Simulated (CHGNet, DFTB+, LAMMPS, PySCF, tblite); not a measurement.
Ladder of methods for the cohesive energy of cubic BN

Reference value: 6.76 eV/atom (measured, static lattice: zero-point vibration energy added; as tabulated in Mejia-Rodriguez and Trickey (2018), arXiv:1807.09216).

Q: What do ExTeP BN.extep, DFTB cp2k-nonscc, GFN1-xTB, GFN2-xTB, CHGNet 0.3.0, Hartree–Fock, MP2 give, and how far is each from the reference?

A: 
```csv
level (code),value (eV/atom),cell (Å³/atom),error (eV/atom)
ExTeP BN.extep (LAMMPS),6.74,5.63,-0.02
DFTB cp2k-nonscc (DFTB+),7.79,6.34,+1.03
GFN1-xTB (tblite),8.31,5.89,+1.55
GFN2-xTB (tblite),9.37,6.04,+2.61
CHGNet 0.3.0 (CHGNet),6.64,5.94,-0.12
Hartree–Fock (PySCF),4.70 ± 0.09,5.85,-2.06
MP2 (PySCF),7.13 ± 0.1,5.86,+0.37
```

Leaving aside ExTeP BN.extep, DFTB cp2k-nonscc, GFN1-xTB, GFN2-xTB, CHGNet 0.3.0, which can be fitted to such values or carry a doubt: Closest of these to the reference: MP2 (+0.37 eV/atom). Hartree–Fock (-2.06 eV/atom) misses by most. Neither of these two lands within 0.3 eV/atom.

A ± on a computed value is a rough bar: the spread of its extrapolation, a floor set from checks against published values, or a statistical error. DFTB cp2k-nonscc, GFN1-xTB, GFN2-xTB: the free atoms are run in the same model without spin. DFTB cp2k-nonscc: this tight-binding set is not self-consistent in the charges. GFN1-xTB, GFN2-xTB: the method was fitted mainly to molecules. GFN1-xTB, GFN2-xTB: the run uses a supercell at the zone centre in place of a k mesh. CHGNet 0.3.0: free atoms can lie outside what these potentials were trained on. CHGNet 0.3.0: the energies of CHGNet 0.3.0 hold corrections fitted to measured formation enthalpies. Each level is taken at its own relaxed cell.

Empirical potentials (ExTeP BN.extep) are fitted to chosen data, which need not cover the solid at hand: agreement can be built in, and what lay outside the fit can be far off. Machine-learned potentials (CHGNet 0.3.0) are trained on DFT data, which may include these solids.

Differences are worked out from the printed values.
